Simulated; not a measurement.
With PBE (plane waves, PAW), Li2Se in the anti-fluorite structure (Fm-3m) relaxes to a = 6.006 Å. Li has 4 nearest neighbours from 2.60 Å (tetrahedral); Se has 8 nearest neighbours from 2.60 Å (cubic). Its formation energy from the elements is -1.27 eV/atom, with no fitted shifts.

It is gapped at this level: 2.98 eV (indirect). The valence maximum lies at Γ and the conduction minimum at X (3 equivalent valleys). HSE06 on the same cell gives 3.82 eV. Gap from PBE with spin–orbit coupling: 2.85 eV. The electron mass is 0.32, 0.32, 0.63 mₑ (principal values).

An equation-of-state fit gives a bulk modulus of 337 kbar. Bader charges are Li +0.86, Se -1.72 e.

Measured, for comparison: a (Å) 6.002 [temperature not stated; as given in Syrotyuk, Shved, Condensed Matter Physics (2015), arXiv:1510.06546] against 6.006; ΔH_f (eV/atom) -1.45 [room temperature; 298 K; as given in Yubo Zhang, Daniil A. Kitchaev, Julia Yang et al., npj Computational Materials (2018), doi:10.1038/s41524-018-0065-z] against -1.27. The calculation is for a static lattice.

The PBE relaxation kept the symmetry of its start. The references are the lowest solids computed at this level, not always the standard phases. Spin–orbit coupling is left out wherever it is not named.

Potentials: the later of the program's two PAW sets.
